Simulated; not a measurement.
We consider fcc Ca, described by HSE06 (plane waves, PAW).

Settings: plane-wave cutoff 520 eV, 10×10×10 k mesh, Fermi–Dirac smearing of the program's default width, scalar-relativistic PAW data made under PBE.

Computed at the level's own relaxed cell.

Elastic tensor (GPa, Voigt notation, ions relaxed):

```
   23.4    14.2    14.2     0.0     0.0     0.0
   14.2    23.4    14.2     0.0     0.0     0.0
   14.2    14.2    23.4     0.0     0.0     0.0
    0.0     0.0     0.0    18.9     0.0     0.0
    0.0     0.0     0.0     0.0    18.9     0.0
    0.0     0.0     0.0     0.0     0.0    18.9
```

Work out the Voigt, Reuss and Hill averages of the bulk and shear moduli, Young's modulus and Poisson's ratio from the printed constants.

K_V = [C11 + C22 + C33 + 2(C12 + C13 + C23)]/9 = [70.2 + 2 × 42.6]/9 = 17.3 GPa. G_V = [70.2 − 42.6 + 3 × 56.7]/15 = 13.2 GPa. From the compliances S = C⁻¹, K_R = 17.3 and G_R = 8.4 GPa. Hill means: K = 17.3, G = 10.8 GPa. E = 9KG/(3K + G) = 27 GPa, ν = (3K − 2G)/(6K + 2G) = 0.24, K/G = 1.60.

Measured, for comparison: elastic constant C44 16 GPa (temperature not stated, no zero-point or thermal correction; as tabulated in Jones et al. (2010), arXiv:1012.0803). Computed less measured: elastic constant C44 +18 %.

Note: hybrids on metals are sensitive to the k mesh.

The computed numbers hold no vibrational or temperature effects.
